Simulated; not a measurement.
BP (zinc blende, F-43m), PBE (plane waves, PAW), all energies at zero smearing, with the estimated change up to a 700 eV cutoff added, with one set of potentials and settings (totals compare only within such a set). Cell of 2 atoms (1 B, 1 P): -912.449 eV.

```json
[
 {"element": "B", "reference phase": "R-3m, 12 atoms in the cell", "E (eV/atom)": "-155.9161"},
 {"element": "P", "reference phase": "Cmce, 4 atoms in the cell", "E (eV/atom)": "-755.6743"}
]
```

Formation energy per atom, worked out: (-912.449 − 1×(-155.9161) − 1×(-755.6743))/2 = -0.429 eV/atom (-41 kJ per mol of atoms), at 0 K, without zero-point energy or fitted corrections.

Measured, for comparison: ΔH_f (eV/atom) -0.60 [room temperature; 298 K; as given in Amanda Wang, Ryan Kingsbury, Matthew McDermott et al., Scientific Reports (2021), doi:10.1038/s41598-021-94550-5] against -0.43. The calculation is for a static lattice.

The cell was relaxed with PBE under the symmetry of its start; phonons on a q-mesh show no instability. The volume moved by 18 % from the start of the relaxation. The references are the lowest solids computed at this level, not always the standard phases.

Potentials: the later of the program's two PAW sets.
